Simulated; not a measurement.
With PBE in a plane-wave PAW code, RuS₂ in the cubic phase (Pa-3; Ru on 4a, S on 8c) relaxes to a = 5.649 Å. Ru has 6 nearest neighbours from 2.36 Å (octahedral); S has 4 nearest neighbours from 2.22 Å (tetrahedral). Its formation energy from the elements is -0.57 eV/atom, with no fitted shifts.

It is gapped at this level: 0.57 eV (indirect). The valence maximum lies on the Γ–X line, 89 % of the way from Γ and the conduction minimum at Γ.

Measured, for comparison: ΔH_f (eV/atom) -0.71 [room temperature; 298 K; as given in Amanda Wang, Ryan Kingsbury, Matthew McDermott et al., Scientific Reports (2021), doi:10.1038/s41598-021-94550-5] against -0.57. The calculation is for a static lattice.

Symmetry was held in the PBE relaxation. The run is not spin-polarised. The references are the lowest solids computed at this level, not always the standard phases. Spin–orbit coupling is left out wherever it is not named.

Potentials: the earlier of the program's two PAW sets.
